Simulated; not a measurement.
System: 1T (CdI2-type) TiSe2 (undistorted form, which takes a superstructure on cooling). Method: r²SCAN+rVV10 (plane waves, PAW).

Settings: plane-wave cutoff 500 eV, 18×18×8 k mesh (along the axes of the cell as run), Fermi–Dirac smearing 0.05 eV, no spin polarisation, scalar-relativistic PAW data made under PBE.

Computed at the level's own relaxed cell.

### Question
Estimate the volume per atom, lattice constant a and lattice parameter c that the calculation returns.

### Answer

- volume per atom: 22.02 Å³/atom
- lattice constant a: 3.544 Å
- lattice parameter c: 6.074 Å

Measured, for comparison: lattice constant a 3.536 Å (temperature not stated, not corrected to a static lattice; as tabulated in Björkman (2014), arXiv:1406.2436); lattice parameter c 5.996 Å (temperature not stated, zero-point anharmonic expansion removed (computed with revB86b-DF2); no thermal correction; as tabulated in Björkman (2014), arXiv:1406.2436). Computed (rounded) less measured: lattice constant a +0.2 %, lattice parameter c +1.3 %.

Static lattice: no zero-point or thermal effects.
